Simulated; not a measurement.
## Nb, first-principles data

Nb:
```yaml
crystal:
  lattice:
    - [-1.62380, 1.62380, 1.62380]
    - [1.62380, -1.62380, 1.62380]
    - [1.62380, 1.62380, -1.62380]
  atoms:
    - { symbol: Nb, position: [0.00000, 0.00000, 0.00000] }
```

Space group Im-3m (No. 229), bcc (W type); conventional cell a = b = c = 3.2476 Å, α = β = γ = 90.00°.

Method: the unnamed program at the LDA level (PAW). Structure relaxed to zero pressure with the same functional. Other levels are named where they apply.

Cell and energy:

```yaml
volume_per_atom: 17.13 Å³
density: 9.01 g/cm³
```

Electronic structure:

```yaml
electronic_character: metallic (no gap)
Density of states at the Fermi level: 1.4 states/eV per atom (mean over ±0.08 eV)
```

Mechanics:

```yaml
Bulk modulus (Birch–Murnaghan fit): 188 GPa
Pressure derivative B′: 3.5
Elastic constants (relaxed ions, GPa): C11 = 276, C12 = 148, C44 = 10.7
mechanical_stability: stable (all eigenvalues of C positive)
hill_bulk_and_shear_moduli: 191 and 24.0 GPa
Young's modulus: 69.2 GPa
Poisson's ratio: 0.44
debye_temperature_from_the_elastic_constants: 215 K
```

Measured values beside these (the calculation is for a static lattice, so differences also hold thermal and zero-point effects unless the basis says static lattice):

| quantity | measured | LDA | basis and source |
|---|---|---|---|
| a (Å) | 3.294 | 3.248 | static lattice; 0 K; static lattice: zero-point anharmonic expansion removed; as given in Daniel Mejia-Rodriguez, S. B. Trickey, Physical review. B. (2018), arXiv:1807.09216 |
| B₀ (GPa) | 173 | 188 | static lattice; 0 K; 0 K value with the zero-point phonon effect removed; as given in Daniel Mejia-Rodriguez, S. B. Trickey, Physical review. B. (2018), arXiv:1807.09216 |
| C11 (GPa) | 253 | 276 | 0 K or low temperature; 4 K; as given in Rui Wang, Xiaoxiao Ma, Linfeng Zhang et al., Physical Review Materials (2022), arXiv:2209.12322 |
| C12 (GPa) | 133 | 148 | 0 K or low temperature; 4 K; as given in Rui Wang, Xiaoxiao Ma, Linfeng Zhang et al., Physical Review Materials (2022), arXiv:2209.12322 |
| C44 (GPa) | 30.8 | 10.7 | 0 K or low temperature; 4 K; as given in Rui Wang, Xiaoxiao Ma, Linfeng Zhang et al., Physical Review Materials (2022), arXiv:2209.12322 |

The LDA relaxation kept the symmetry of its start. The run is not spin-polarised. As this level gives no gap, shear constants depend on the k-mesh and smearing (Fermi–Dirac, 0.1 eV here). Scalar-relativistic: spin–orbit coupling is off unless named, which matters more the heavier the elements.

Potentials: the earlier of the program's two PAW sets. The files were generated under PBE; for other functionals the program regenerates the frozen cores, and for LDA and PBEsol the local potential too.
